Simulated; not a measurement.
# Acetonitrile (C2H3N): single points with varied inputs

How do the results and run time of acetonitrile (C2H3N) respond when the settings are drawn wide?

Computed with an electronic-structure code, Gaussian basis. Level: the settings change from run to run.

**What is known from experiment.**

The values are for the free molecule in the gas phase, and each $\pm$ is one standard deviation. The rotational lines were measured on low-pressure vapour in absorption cells [1][2].

For the main isotopologue, the ground-state constant $B_0$ is $9198.899134 \pm 0.000011$ MHz [1] or $9198.899167 \pm 0.000011$ MHz [2]. The two differ by three times the quoted error, which is immaterial for a calculation. The axial constant $A_0$ is 158099 MHz [2].

$B_0$ is averaged over zero-point motion, whereas an optimised geometry gives the equilibrium constant $B_e$. One part of the difference can be read from experiment: exciting the CCN bend $\nu_8$ raises $B$ by $27.530277 \pm 0.000049$ MHz [2]. As this mode is doubly degenerate, its zero-point motion alone lifts $B_0$ by about 28 MHz to first order. The other modes contribute too, so this is not the whole correction.

Isotopic substitution tests the geometry atom by atom. $B_0$ is 9194.349983 MHz for CH$_3$$^{13}$CN, 8933.309412 MHz for $^{13}$CH$_3$CN and 8922.038611 MHz for CH$_3$C$^{15}$N, all to better than 0.0001 MHz [1]. The nitrile carbon lies close to the centre of mass, so replacing it changes $B_0$ by only 4.55 MHz, against 265.59 MHz for the methyl carbon. The asymmetric top CH$_2$DCN has $A_0 = 121074.677 \pm 0.020$, $B_0 = 8759.19794 \pm 0.00023$ and $C_0 = 8608.54255 \pm 0.00024$ MHz, in Watson's S reduction [1].

The $^{14}$N quadrupole coupling $eQq$ along the symmetry axis is $-4.22324 \pm 0.0011$ MHz [1] or $-4.22308 \pm 0.0011$ MHz [2]. The fit in [1] relies on earlier hyperfine data, so the closeness of the two values should not be read as independent confirmation. To compare it with a computed field gradient, a value for the nuclear quadrupole moment must be chosen.

The bend $\nu_8$ lies at $365.024365 \pm 0.000009$ cm$^{-1}$ [2]. Its overtone is split into an $l=0$ level at $716.75042 \pm 0.00013$ cm$^{-1}$ and an $l=2$ level at $739.148225 \pm 0.000056$ cm$^{-1}$ [2]. A harmonic calculation places both at exactly twice the fundamental; the measured levels lie about 13 cm$^{-1}$ below and 9 cm$^{-1}$ above that point, so the splitting of 22.40 cm$^{-1}$ tests only an anharmonic treatment. The CC stretch $\nu_4$ at 920.290 cm$^{-1}$ and the CH$_3$ rock $\nu_7$ at 1041.855 cm$^{-1}$ are quoted from earlier work [2]. These two are anharmonic fundamentals, so computed harmonic frequencies should come out somewhat higher.

Sources

[1] "Rotational spectra of isotopic species of methyl cyanide, CH$_3$CN, in their ground vibrational states up to terahertz frequencies" (2009, arXiv:0910.3111)
[2] "Rotational spectroscopy as a tool to investigate interactions between vibrational polyads in symmetric top molecules: low-lying states $v_8 \le 2$ of methyl cyanide, CH$_3$CN" (2015, arXiv:1502.06867)

The runs below aren't set against these values.

## Step 1: The geometry

An earlier PBE0-D4 in a triple-zeta def2 set relaxation fixed the geometry.

SMILES `CC#N`, 6 atoms, charge 0, spin multiplicity 1.

Atoms are counted from 1 here; the program's logs count them from 0.

Bond lengths: C1–C2 1.449 Å, C1–H4 1.091 Å, C1–H5 1.091 Å, C1–H6 1.091 Å, C2–N3 1.149 Å. Angles: C2–C1–H4 110.1°, C2–C1–H5 110.1°, C2–C1–H6 110.1°, H4–C1–H5 108.8°, H4–C1–H6 108.8°, H5–C1–H6 108.8°, C1–C2–N3 180.0°.

## Step 2: PBE-QIDH/6-31G*

Set apart from the defaults: charge +1, multiplicity 2, atoms shaken by 0.15 Å, the search for lower states set to full.

File in.yaml:

```yaml
crystal:
  periodic: [false, false, false]
  atoms:
    - {symbol: C, position_ang: [-0.437281, 0.200202, -0.211974]}
    - {symbol: C, position_ang: [0.356143, -0.888455, 0.276972]}
    - {symbol: N, position_ang: [1.494842, -1.334297, 1.093856]}
    - {symbol: H, position_ang: [0.023737, 0.823819, -1.350578]}
    - {symbol: H, position_ang: [-1.322539, 0.059814, -0.451676]}
    - {symbol: H, position_ang: [-0.374251, 1.325352, 0.325125]}
basis:
  gaussian: {orbitals: "6-31G*"}
total_charge: 1
magnetization: {spin_polarized: true, initial_magnetization: 1}
hamiltonian: {xc: {name: PBE-QIDH}}
scf: {lower_state_search: full}
```

Launch:

```bash
dft run in.yaml --threads 4 --pin off --events-out ev --progress --plain --max-ram 10444MiB
```

Log:

```text
Functional definition: PBE-QIDH
  name "PBE-QIDH"
  cite "Brémond, Sancho-García, Pérez-Jiménez & Adamo, J. Chem. Phys. 141, 031101 (2014) doi:10.1063/1.4890314"
  cite "Perdew, Burke & Ernzerhof, Phys. Rev. Lett. 77, 3865 (1996) doi:10.1103/PhysRevLett.77.3865"
  parameter a = 3^(-1/3)
  parameter c = 1/3
  exchange = (1 - a)*pbe_x + a*exact_x
  correlation = (1 - c)*pbe_c + c*(mp2_os + mp2_ss)
523 factors; integrals over basis functions are off by at most 6.8e-4 eV
mean field evaluation 1: about -3582.9844 eV, gradient 2.2e1 eV
mean field evaluation 2: about -3582.9837 eV, gradient 2.2e1 eV
mean field evaluation 4: about -3585.5578 eV, gradient 8.2e0 eV
mean field evaluation 8: about -3586.0212 eV, gradient 1.1e0 eV
mean field evaluation 16: about -3586.6261 eV, gradient 3.1e-5 eV
mean field evaluation 32: about -3586.6241 eV, gradient 1.0e-1 eV
mean field evaluation 64: about -3586.1696 eV, gradient 2.6e-1 eV
mean field evaluation 96: about -3586.6261 eV, gradient 1.9e-3 eV
mean field evaluation 128: about -3586.1740 eV, gradient 6.1e-2 eV
mean field evaluation 160: about -3585.9860 eV, gradient 7.3e-1 eV
mean field evaluation 192: about -3586.1570 eV, gradient 4.4e-1 eV
mean field -3586.62613104 eV, -131.8060792130 hartree, gradient 2.8e-6 eV, S^2 1.411102; 9 other end points of the search recorded, 0 dependent functions left out
3 core orbitals not correlated: weight in the atoms' cores, before any rotation towards them, 1.000 or more for the frozen orbitals, at most 0.000 for the correlated occupied ones
reference -3586.62613648 eV, -131.8060794133 hartree; 8, 7 occupied and 40, 41 virtual orbitals, 523 factors
second order -10.65101154 eV of doubles, -0.00000000 eV of singles
Total energy: -3590.17647367 eV, -131.9365518982 hartree
```

It took 2.2 s on 4 threads of Intel Xeon Platinum 8488C, shared host.

⟨S²⟩ 1.411. The spin excess of 0.66 shows a contaminated determinant.

## Step 3: B97M-V/aug-cc-pVTZ

Set apart from the defaults: the search for lower states set to off.

File in.yaml:

```yaml
crystal:
  periodic: [false, false, false]
  atoms:
    - {symbol: C, position_ang: [-0.273844, 0.324656, -0.221978]}
    - {symbol: C, position_ang: [0.561820, -0.672985, 0.415662]}
    - {symbol: N, position_ang: [1.224360, -1.464067, 0.921057]}
    - {symbol: H, position_ang: [0.123300, 0.572125, -1.207504]}
    - {symbol: H, position_ang: [-1.290000, -0.055354, -0.337057]}
    - {symbol: H, position_ang: [-0.303537, 1.231625, 0.383621]}
basis:
  gaussian: {orbitals: aug-cc-pVTZ}
hamiltonian: {xc: {name: B97M-V}}
scf: {lower_state_search: off}
```

The command is unchanged.

Log (excerpt; [...] marks lines left out):

```text
Functional definition: B97M-V
  name "B97M-V"
  cite "Mardirossian & Head-Gordon, J. Chem. Phys. 142, 074111 (2015) doi:10.1063/1.4907719"
  cite "Becke, J. Chem. Phys. 107, 8554 (1997) doi:10.1063/1.475007"
  cite "Vydrov & Van Voorhis, J. Chem. Phys. 133, 244103 (2010) doi:10.1063/1.3521275"
  # Of w^i u^j: cxij and so on, Table III.
[...]
  gx(w, u) = cx00 + cx01*u + cx02*u^2 + (cx10 + cx11*u)*w
  gss(w, u) = css00 + css02*u^2 + css10*w + (css32*w^3 + css42*w^4)*u^2
  gos(w, u) = cos00 + cos01*u + cos03*u^3 + cos10*w + cos32*w^3*u^2
[...]
      + integral(e_c_pw_mod_opposite_spin*gos(b97_w_opposite, b97_u_opposite)) + vv10(b, c)
[...]
791 factors; their error is unknown
[...]
mean field -3613.51263397 eV, -132.7941399715 hartree, gradient 4.1e-6 eV, S^2 0.000000; 0 other end points of the search recorded, 0 dependent functions left out
reference -3613.51270414 eV, -132.7941425504 hartree; 11, 11 occupied and 196, 196 virtual orbitals, 791 factors
Total energy: -3613.51270414 eV, -132.7941425504 hartree
Checks for a lower state left out: stability, starts, cluster_reference, orbital_swaps, neighbouring_geometries, increment
```

Run time: 1.1 s. Hardware: 4 threads of Intel Xeon Platinum 8488C, shared host.

## Step 4: HSE06/cc-pVDZ

This run has finite nuclei, the search for lower states set to full.

Edit in.yaml of step 3 so:

```diff
@@ -10,4 +10,5 @@
 basis:
-  gaussian: {orbitals: aug-cc-pVTZ}
-hamiltonian: {xc: {name: B97M-V}}
-scf: {lower_state_search: off}
+  gaussian: {orbitals: cc-pVDZ, nuclear_model: gaussian}
+hamiltonian: {xc: {name: HSE06}}
+scf: {lower_state_search: full}
+output: {forces: true}
```

The command is unchanged.

Log (excerpt; [...] marks lines left out):

```text
Functional definition: HSE06
  name "HSE06"
  cite "Heyd, Scuseria & Ernzerhof, J. Chem. Phys. 118, 8207 (2003) doi:10.1063/1.1564060"
  cite "Krukau, Vydrov, Izmaylov & Scuseria, J. Chem. Phys. 125, 224106 (2006) doi:10.1063/1.2404663"
  cite "Heyd & Scuseria, J. Chem. Phys. 120, 7274 (2004) doi:10.1063/1.1668634"
  cite "Ernzerhof & Perdew, J. Chem. Phys. 109, 3313 (1998) doi:10.1063/1.476928"
  cite "Perdew, Burke & Ernzerhof, Phys. Rev. Lett. 77, 3865 (1996) doi:10.1103/PhysRevLett.77.3865"
  parent pbe
[...]
  # The whole range is PBE's own exchange, as in plane waves. The composition of these papers is wPBEh.
[...]
530 factors; integrals over basis functions are off by at most 1.1e-3 eV
52 factors; integrals over basis functions are off by at most 8.6e-7 eV
[...]
mean field -3608.01752040 eV, -132.5921982725 hartree, gradient 6.1e-5 eV, S^2 0.000000; 0 other end points of the search recorded, 0 dependent functions left out
[...]
reference -3608.01754404 eV, -132.5921991413 hartree; 11, 11 occupied and 46, 46 virtual orbitals, 530 factors
Total energy: -3608.01754404 eV, -132.5921991413 hartree
Atom 0 at    -0.273844     0.324656    -0.221978 Å, force     0.080319    -0.095683     0.061437 eV/Å
Atom 1 at     0.561820    -0.672985     0.415662 Å, force    -0.723289     0.863245    -0.552151 eV/Å
Atom 2 at     1.224360    -1.464067     0.921057 Å, force     0.835035    -0.996812     0.637240 eV/Å
Atom 3 at     0.123300     0.572125    -1.207504 Å, force     0.096893     0.073627    -0.264123 eV/Å
Atom 4 at    -1.290000    -0.055354    -0.337057 Å, force    -0.273911    -0.091014    -0.035763 eV/Å
Atom 5 at    -0.303537     1.231625     0.383621 Å, force    -0.015047     0.246637     0.153361 eV/Å
Dipole moment:    -0.453482     0.541416    -0.345980 e Å
```

Wall time 0.4 s (4 threads of Intel Xeon Platinum 8488C, shared host).

Largest force 1.448 eV/Å, dipole 3.78 D.

## Step 5: SPW92/aug-cc-pVTZ

Set apart from the defaults: atoms shaken by 0.15 Å, relativity set to scalar, the search for lower states set to off.

File in.yaml:

```yaml
crystal:
  periodic: [false, false, false]
  atoms:
    - {symbol: C, position_ang: [-0.408508, 0.353217, -0.243110]}
    - {symbol: C, position_ang: [0.481466, -0.664422, 0.433127]}
    - {symbol: N, position_ang: [1.079102, -1.349084, 0.750706]}
    - {symbol: H, position_ang: [0.364430, 0.615819, -1.039780]}
    - {symbol: H, position_ang: [-1.435297, 0.060872, -0.156799]}
    - {symbol: H, position_ang: [-0.105705, 1.311297, 0.332845]}
basis:
  gaussian: {orbitals: aug-cc-pVTZ}
hamiltonian: {xc: {name: SPW92}, pseudopotentials: {relativity: scalar}}
scf: {lower_state_search: off}
```

Launched as before.

Log (excerpt; [...] marks lines left out):

```text
Functional definition: SPW92
  name "SPW92"
  cite "Dirac, Proc. Camb. Phil. Soc. 26, 376 (1930) doi:10.1017/S0305004100016108"
  cite "Slater, Phys. Rev. 81, 385 (1951) doi:10.1103/PhysRev.81.385"
  cite "Perdew & Wang, Phys. Rev. B 45, 13244 (1992) doi:10.1103/PhysRevB.45.13244"
[...]
791 factors; their error is unknown
[...]
mean field -3578.81296469 eV, -131.5189506458 hartree, gradient 5.3e-6 eV, S^2 0.000000; 0 other end points of the search recorded, 0 dependent functions left out
reference -3578.81301033 eV, -131.5189523229 hartree; 11, 11 occupied and 196, 196 virtual orbitals, 791 factors
Total energy: -3578.81301033 eV, -131.5189523229 hartree
Relativity: scalar
Checks for a lower state left out: stability, starts, cluster_reference, orbital_swaps, neighbouring_geometries, increment
```

It took 0.5 s on 4 threads of Intel Xeon Platinum 8488C, shared host.

[end of part 1 of 2]
